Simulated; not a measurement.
# AlSiH₅ (singlet): correlated methods under varied settings at distance Al1–H4 along a hydrogen transfer = 1.586 Å

What do other methods and options give for AlSiH₅ (singlet) at this geometry, and how long do they take?

Method: the settings change from run to run; program: unnamed code, Gaussian basis.

8 further runs of the same task are left out: 1 for a mislabelled method, 7 that didn't finish.

## Step 1: The geometry

The geometry derives from fragments relaxed apart (PBE0/def2-TZVP) and kept rigid, so it is no stationary point. A hydrogen atom is moved between rigid fragments.

7 atoms, charge 0, spin multiplicity 1.

Atoms are counted from 1 here; the program's logs count them from 0.

Bond lengths: Al1–H2 1.586 Å, Al1–H3 1.586 Å, Al1–H4 1.586 Å, Si5–H6 1.526 Å, Si5–H7 1.526 Å. Angles: H2–Al1–H3 120.0°, H2–Al1–H4 120.0°, H3–Al1–H4 120.0°, H6–Si5–H7 91.2°.

Coordinates:

```mol
AlH5Si
  3D, bonds by distance, orders not assigned

  7  5  0  0  0  0  0  0  0  0999 V2000
   -1.7232    0.0293    0.0000 Al  0  0
   -2.5162    1.4027    0.0000 H   0  0
   -2.5162   -1.3441    0.0000 H   0  0
   -0.1374    0.0293    0.0000 H   0  0
    1.6768    0.0293    0.0000 Si  0  0
    2.2889   -0.8450    1.0900 H   0  0
    2.2889   -0.8450   -1.0900 H   0  0
  1  2  8  0
  1  3  8  0
  1  4  8  0
  5  6  8  0
  5  7  8  0
M  END
```

## Step 2: HF/def2-SVP

Input file in.yaml:

```yaml
crystal:
  periodic: [false, false, false]
  atoms:
    - {symbol: Al, position_ang: [-1.723247, 0.029322, 0.000000]}
    - {symbol: H, position_ang: [-2.516171, 1.402706, 0.000000]}
    - {symbol: H, position_ang: [-2.516171, -1.344062, 0.000000]}
    - {symbol: H, position_ang: [-0.137400, 0.029322, 0.000000]}
    - {symbol: Si, position_ang: [1.676753, 0.029322, 0.000000]}
    - {symbol: H, position_ang: [2.288933, -0.844962, 1.090012]}
    - {symbol: H, position_ang: [2.288933, -0.844962, -1.090012]}
basis:
  gaussian: {orbitals: def2-SVP, fitting: {mean_field: def2-universal-jkfit}}
magnetization: {spin_polarized: false}
hamiltonian: {xc: hf}
output: {orbitals: {seedname: orbitals}}
```

The run is started by

```sh
$ dft run in.yaml --threads 1 --pin off --events-out ev --progress --plain --max-ram 2393MiB
```

The program printed:

```text
Functional definition: HF
  name "HF"
  cite "Fock, Z. Phys. 61, 126 (1930) doi:10.1007/BF01340294"
  parent pbe
  exchange = exact_x
  correlation = 0
346 factors; integrals over basis functions are off by at most 4.1e-1 eV
mean field evaluation 1: about -14515.1318 eV, gradient 1.3e1 eV
mean field evaluation 2: about -14516.1696 eV, gradient 3.6e0 eV
mean field evaluation 4: about -14516.2652 eV, gradient 1.8e-1 eV
mean field evaluation 8: about -14506.7124 eV, gradient 3.9e0 eV
mean field -14516.26556034 eV, -533.4629198644 hartree, gradient 2.3e-5 eV, S^2 0.000000; 0 other end points of the search recorded, 0 dependent functions left out
reference -14516.26556034 eV, -533.4629198644 hartree; 16, 16 occupied and 45, 45 virtual orbitals, 346 factors
Total energy: -14516.26556034 eV, -533.4629198644 hartree
```

Wall time 0.15 s (1 thread of Arm Neoverse V2, shared host).

## Step 3: MRCISD+Q(relaxed)(10,7)/STO-3G

in.yaml, as its differences from that of step 2:

```diff
@@ -11,5 +11,5 @@
 basis:
-  gaussian: {orbitals: def2-SVP, fitting: {mean_field: def2-universal-jkfit}}
-magnetization: {spin_polarized: false}
-hamiltonian: {xc: hf}
-output: {orbitals: {seedname: orbitals}}
+  gaussian: {orbitals: STO-3G}
+hamiltonian: {pseudopotentials: {relativity: scalar}}
+correlation: {method: fic_mrcisd_q_relaxed, electrons: outside_noble_gas, active_space: {window: {electrons: 10, orbitals: 7}}}
+scf: {lower_state_search: off}
```

Same command.

The program printed, shortened:

```text
Functional definition: HF
  name "HF"
  cite "Fock, Z. Phys. 61, 126 (1930) doi:10.1007/BF01340294"
  parent pbe
[...]
248 factors; integrals over basis functions are off by at most 7.8e-5 eV
[...]
mean field -14371.95072162 eV, -528.1594473615 hartree, gradient 7.5e-7 eV, S^2 0.000000; 0 other end points of the search recorded, 0 dependent functions left out
reference -14371.95072162 eV, -528.1594473615 hartree; 16, 16 occupied and 7, 7 virtual orbitals, 248 factors
state -14372.76412300 eV, -528.1893393110 hartree
contracted CI cycle   1: correlation -0.00000000 eV, -0.0000000000 hartree, residual 8.57e0 eV
contracted CI cycle   2: correlation -2.00504545 eV, -0.0736840612 hartree, residual 1.92e0 eV
contracted CI cycle   3: correlation -2.10690101 eV, -0.0774271839 hartree, residual 4.78e-1 eV
contracted CI cycle   4: correlation -2.11284549 eV, -0.0776456396 hartree, residual 1.85e-1 eV
contracted CI cycle   5: correlation -2.11376512 eV, -0.0776794354 hartree, residual 7.73e-2 eV
contracted CI cycle   6: correlation -2.11391672 eV, -0.0776850066 hartree, residual 3.11e-2 eV
contracted CI cycle   7: correlation -2.11393954 eV, -0.0776858454 hartree, residual 1.21e-2 eV
contracted CI cycle   8: correlation -2.11394354 eV, -0.0776859922 hartree, residual 4.41e-3 eV
contracted CI cycle   9: correlation -2.11394405 eV, -0.0776860111 hartree, residual 1.76e-3 eV
contracted CI cycle  10: correlation -2.11394416 eV, -0.0776860149 hartree, residual 7.20e-4 eV
state -14372.76412300 eV, -528.1893393110 hartree; corrected -14375.01341434 eV, -528.2719992430 hartree
WARN: 1 active orbitals are nearly empty or full. The corrections depend on them more than the energy does, and are more stable in an active space without them
Total energy: -14375.01341434 eV, -528.2719992430 hartree
Relativity: scalar
Checks for a lower state left out: stability, starts, cluster_reference, orbital_swaps, neighbouring_geometries, increment
```

Wall time 0.99 s (1 thread of Arm Neoverse V2, shared host).

From the report: 261 determinants; active occupations 2.00, 2.00, 2.00, 1.98, 1.94, 0.06, 0.02. The report marks this result as in doubt.

## Step 4: BCCD(T) on UHF/def2-mTZVP

in.yaml, as its differences from that of step 3:

```diff
@@ -11,5 +11,5 @@
 basis:
-  gaussian: {orbitals: STO-3G}
-hamiltonian: {pseudopotentials: {relativity: scalar}}
-correlation: {method: fic_mrcisd_q_relaxed, electrons: outside_noble_gas, active_space: {window: {electrons: 10, orbitals: 7}}}
-scf: {lower_state_search: off}
+  gaussian: {orbitals: def2-mTZVP, point_charges: [{charge: -0.50, position_ang: [6.135, 0.719, -0.492]}]}
+magnetization: {spin_polarized: true, initial_magnetization: 0}
+correlation: {method: bccd_t, electrons: outside_noble_gas}
+scf: {omitted_lower_state_checks: [cluster_reference]}
```

The command is unchanged.

The program printed, shortened:

```text
Functional definition: HF
  name "HF"
  cite "Fock, Z. Phys. 61, 126 (1930) doi:10.1007/BF01340294"
  parent pbe
[...]
558 factors; integrals over basis functions are off by at most 6.5e-4 eV
[...]
mean field -14520.75017222 eV, -533.6277263109 hartree, gradient 3.8e-6 eV, S^2 0.000000; 2 other end points of the search recorded, 0 dependent functions left out
10 core orbitals not correlated: weight in the atoms' cores, before any rotation towards them, 1.000 or more for the frozen orbitals, at most 0.000 for the correlated occupied ones
reference -14520.75017222 eV, -533.6277263109 hartree; 6, 6 occupied and 43, 43 virtual orbitals, 558 factors
second order -3.45830304 eV of doubles, -0.00000000 eV of singles
cycle   1  -4.18741026 eV  change   -7.3e-1 eV  update   7.8e-2
[...]
cycle  11  -4.54121177 eV  change    1.1e-6 eV  update   1.4e-5
perturbative correction -0.11827569 eV, -0.0043465515 hartree
Total energy: -14525.40965967 eV, -533.7989593167 hartree
Checks for a lower state left out: cluster_reference
```

It took 2 s on 1 thread of Arm Neoverse V2, shared host.

From the report: ⟨S²⟩ of the determinant 0.000 (pure singlet: 0.00); correlation -4.6595 eV; largest double amplitude 0.07.

## Step 5: CCSD on RHF/def2-SVPD

in.yaml, as its differences from that of step 4:

```diff
@@ -11,5 +11,6 @@
 basis:
-  gaussian: {orbitals: def2-mTZVP, point_charges: [{charge: -0.50, position_ang: [6.135, 0.719, -0.492]}]}
-magnetization: {spin_polarized: true, initial_magnetization: 0}
-correlation: {method: bccd_t, electrons: outside_noble_gas}
-scf: {omitted_lower_state_checks: [cluster_reference]}
+  gaussian: {orbitals: def2-SVPD}
+magnetization: {spin_polarized: false}
+hamiltonian: {pseudopotentials: {relativity: none}}
+correlation: {method: ccsd, electrons: outside_noble_gas, diis_vectors: 12}
+scf: {lower_state_search: full}
```

The command is unchanged.

The program printed, shortened:

```text
Functional definition: HF
  name "HF"
  cite "Fock, Z. Phys. 61, 126 (1930) doi:10.1007/BF01340294"
  parent pbe
[...]
837 factors; integrals over basis functions are off by at most 1.1e-3 eV
[...]
mean field -14516.37808754 eV, -533.4670551628 hartree, gradient 1.6e-6 eV, S^2 0.000000; 0 other end points of the search recorded, 0 dependent functions left out
10 core orbitals not correlated: weight in the atoms' cores, before any rotation towards them, 1.000 or more for the frozen orbitals, at most 0.000 for the correlated occupied ones
reference -14516.37808754 eV, -533.4670551628 hartree; 6, 6 occupied and 72, 72 virtual orbitals, 837 factors
second order -5.03206087 eV of doubles, -0.00000000 eV of singles
cycle   1  -6.00462928 eV  change   -9.7e-1 eV  update   8.1e-2
[...]
cycle  12  -6.39477019 eV  change   -1.1e-5 eV  update   5.7e-6
Total energy: -14522.77285774 eV, -533.7020586329 hartree
```

It took 1.7 s on 1 thread of Arm Neoverse V2, shared host.

From the report: correlation -6.3948 eV; T1 0.015; largest double amplitude 0.05.

## Step 6: HF/6-31G*

in.yaml, as its differences from that of step 5:

```diff
@@ -11,6 +11,6 @@
 basis:
-  gaussian: {orbitals: def2-SVPD}
+  gaussian: {orbitals: "6-31G*"}
 magnetization: {spin_polarized: false}
-hamiltonian: {pseudopotentials: {relativity: none}}
-correlation: {method: ccsd, electrons: outside_noble_gas, diis_vectors: 12}
-scf: {lower_state_search: full}
+hamiltonian: {xc: hf}
+accuracy: high
+output: {forces: true, orbitals: {seedname: orbitals}}
```

Launched as before.

The program printed, shortened:

```text
Functional definition: HF
  name "HF"
  cite "Fock, Z. Phys. 61, 126 (1930) doi:10.1007/BF01340294"
  parent pbe
[...]
984 factors; integrals over basis functions are off by at most 4.1e-9 eV
[...]
mean field -14519.91977678 eV, -533.5972098417 hartree, gradient 2.0e-8 eV, S^2 0.000000; 0 other end points of the search recorded, 0 dependent functions left out
[...]
reference -14519.91977678 eV, -533.5972098417 hartree; 16, 16 occupied and 32, 32 virtual orbitals, 984 factors
Total energy: -14519.91977678 eV, -533.5972098417 hartree
Atom 0 at    -1.723247     0.029322     0.000000 Å, force    -1.116785    -0.291137     0.000000 eV/Å
Atom 1 at    -2.516171     1.402706     0.000000 Å, force     0.300151    -0.044570     0.000000 eV/Å
Atom 2 at    -2.516171    -1.344062     0.000000 Å, force     0.134978     0.054143     0.000000 eV/Å
Atom 3 at    -0.137400     0.029322     0.000000 Å, force    -0.069201    -0.663684    -0.000000 eV/Å
Atom 4 at     1.676753     0.029322     0.000000 Å, force     2.645936     1.386407     0.000000 eV/Å
Atom 5 at     2.288933    -0.844962     1.090012 Å, force    -0.947540    -0.220579     0.045378 eV/Å
Atom 6 at     2.288933    -0.844962    -1.090012 Å, force    -0.947540    -0.220579    -0.045378 eV/Å
Dipole moment:    -0.663440    -0.119987     0.000000 e Å
```

It took 1 s on 1 thread of Arm Neoverse V2, shared host.

## Step 7: NEVPT2(4,7)/6-31G

in.yaml, as its differences from that of step 6:

```diff
@@ -11,6 +11,4 @@
 basis:
-  gaussian: {orbitals: "6-31G*"}
-magnetization: {spin_polarized: false}
-hamiltonian: {xc: hf}
-accuracy: high
-output: {forces: true, orbitals: {seedname: orbitals}}
+  gaussian: {orbitals: 6-31G, fitting: {mean_field: def2-universal-jkfit}}
+correlation: {method: sc_nevpt2, electrons: valence, active_space: {window: {electrons: 4, orbitals: 7}}}
+output: {forces: true}
```

The command is unchanged.

The program printed, shortened:

```text
Functional definition: HF
  name "HF"
  cite "Fock, Z. Phys. 61, 126 (1930) doi:10.1007/BF01340294"
  parent pbe
[...]
346 factors; integrals over basis functions are off by at most 9.7e-2 eV
[...]
mean field -14518.40390661 eV, -533.5415026403 hartree, gradient 4.2e-7 eV, S^2 0.000000; 0 other end points of the search recorded, 0 dependent functions left out
reference -14518.40390661 eV, -533.5415026403 hartree; 16, 16 occupied and 20, 20 virtual orbitals, 346 factors
state -14519.46562552 eV, -533.5805200905 hartree
state -14519.46562552 eV, -533.5805200905 hartree; corrected -14521.11935627 eV, -533.6412935748 hartree
[...]
Total energy: -14521.11935627 eV, -533.6412935748 hartree
Atom 0 at    -1.723247     0.029322     0.000000 Å, force    -1.033710    -0.272190    -0.000000 eV/Å
Atom 1 at    -2.516171     1.402706     0.000000 Å, force     0.078210     0.307069    -0.000000 eV/Å
Atom 2 at    -2.516171    -1.344062     0.000000 Å, force    -0.095359    -0.309648     0.000000 eV/Å
Atom 3 at    -0.137400     0.029322     0.000000 Å, force     0.442067    -0.553676     0.000000 eV/Å
Atom 4 at     1.676753     0.029322     0.000000 Å, force     1.590140     2.207709    -0.000000 eV/Å
Atom 5 at     2.288933    -0.844962     1.090012 Å, force    -0.490674    -0.689632     0.688659 eV/Å
Atom 6 at     2.288933    -0.844962    -1.090012 Å, force    -0.490674    -0.689632    -0.688659 eV/Å
Dipole moment:    -0.625222    -0.177215     0.000000 e Å
```

Wall time 2.4 s (1 thread of Arm Neoverse V2, shared host).

From the report: 225 determinants; active occupations 1.97, 1.97, 0.03, 0.03, 0.00, 0.00, 0.00.

## Step 8: CISD/cc-pVDZ

in.yaml, as its differences from that of step 7:

```diff
@@ -11,4 +11,5 @@
 basis:
-  gaussian: {orbitals: 6-31G, fitting: {mean_field: def2-universal-jkfit}}
-correlation: {method: sc_nevpt2, electrons: valence, active_space: {window: {electrons: 4, orbitals: 7}}}
+  gaussian: {orbitals: cc-pVDZ}
+correlation: {active_space: {ras: {orbitals: [6, 0, 45], electrons: 12, max_holes: 2, max_particles: 2}, fixed_orbitals: true}}
+accuracy: high
 output: {forces: true}
```

Launched as before.

The program printed, shortened:

```text
Functional definition: HF
  name "HF"
  cite "Fock, Z. Phys. 61, 126 (1930) doi:10.1007/BF01340294"
  parent pbe
[...]
1350 factors; integrals over basis functions are off by at most 3.8e-9 eV
[...]
mean field -14520.84718190 eV, -533.6312913512 hartree, gradient 1.1e-8 eV, S^2 0.000000; 0 other end points of the search recorded, 0 dependent functions left out
reference -14520.84718190 eV, -533.6312913512 hartree; 16, 16 occupied and 45, 45 virtual orbitals, 1350 factors
state -14526.39629474 eV, -533.8352174865 hartree
[...]
Total energy: -14526.39629474 eV, -533.8352174865 hartree
Atom 0 at    -1.723247     0.029322     0.000000 Å, force    -1.101089    -0.377910    -0.000000 eV/Å
Atom 1 at    -2.516171     1.402706     0.000000 Å, force     0.283786    -0.001209     0.000000 eV/Å
Atom 2 at    -2.516171    -1.344062     0.000000 Å, force     0.084026     0.038186     0.000000 eV/Å
Atom 3 at    -0.137400     0.029322     0.000000 Å, force     0.225378    -0.516626     0.000000 eV/Å
Atom 4 at     1.676753     0.029322     0.000000 Å, force     2.021352     1.624580    -0.000000 eV/Å
Atom 5 at     2.288933    -0.844962     1.090012 Å, force    -0.756727    -0.383511     0.217901 eV/Å
Atom 6 at     2.288933    -0.844962    -1.090012 Å, force    -0.756727    -0.383511    -0.217901 eV/Å
Dipole moment:    -0.609429    -0.046255    -0.000000 e Å
```

Run time: 5.5 s. Hardware: 1 thread of Arm Neoverse V2, shared host; peak memory 0.31 GiB.

From the report: 53,881 determinants.

## Step 9: All runs side by side

Where basis and cores are those of an earlier RCCSDT(Q)/cc-pVDZ run (-14527.1363 eV), and the state is the same kind, the miss against it is given. † marks a result that the program doubts.

```csv
level,correlated,functions,energy (eV),from RCCSDT(Q) (meV),time
HF/def2-SVP,,61,-14516.2656,,0.15 s
"MRCISD+Q(relaxed)(10,7)/STO-3G (relativity set) †",outside noble gas,23,-14375.0134,,0.99 s
BCCD(T) on UHF/def2-mTZVP (beside a point charge),outside noble gas,59,-14525.4097,,2 s
CCSD on RHF/def2-SVPD,outside noble gas,88,-14522.7729,,1.7 s
HF/6-31G*,,48,-14519.9198,,1 s
"NEVPT2(4,7)/6-31G",valence,36,-14521.1194,,2.4 s
CISD/cc-pVDZ,outside noble gas,61,-14526.3963,740.0,5.5 s
```

## Step 10: Summary of results

| quantity | value |
| --- | --- |
| runs | 7 |
| quickest | HF/def2-SVP, 0.15 s |
| slowest | CISD/cc-pVDZ, 5.5 s |

In words: Total energies in different bases, with other cores or another treatment of relativity can't be set against each other. CISD/cc-pVDZ took 37 times as long as HF/def2-SVP; the jobs differ in more than the method.
